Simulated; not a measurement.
For rock-salt MgSe, PBE-D4 (PAW) gives:

| Quantity | Value |
|---|---|
| lattice parameter a | 5.442 Å |
| cohesive energy | 3.60 eV/atom |
| band gap | 1.83 eV |

Problem. What does HSE06-D3(BJ) (PAW) give for the same quantities?

Solution. 
- lattice constant a: 5.370 Å (drops by 1.3 %)
- cohesive energy: 3.82 eV/atom (grows by 0.22 eV/atom)
- band gap: 2.76 eV (goes up by 0.93 eV)

For comparison: lattice constant a 5.46 Å (measured, room temperature, not corrected to a static lattice; as tabulated in Lucero et al. (2012), arXiv:1111.4515).

Changes are worked out from the printed values.

Unless a cell is named, each level is at its own relaxed cell (PBE-D4 20.15, HSE06-D3(BJ) 19.36 Å³/atom).

Spin–orbit coupling is included only where a level's name says +SOC; with heavier elements it mostly lowers gaps and can invert bands. Density-functional gaps are differences of (generalised) Kohn–Sham levels.

The program's density-functional and Hartree–Fock values are scalar-relativistic unless marked +SOC, with PAW data made under PBE.
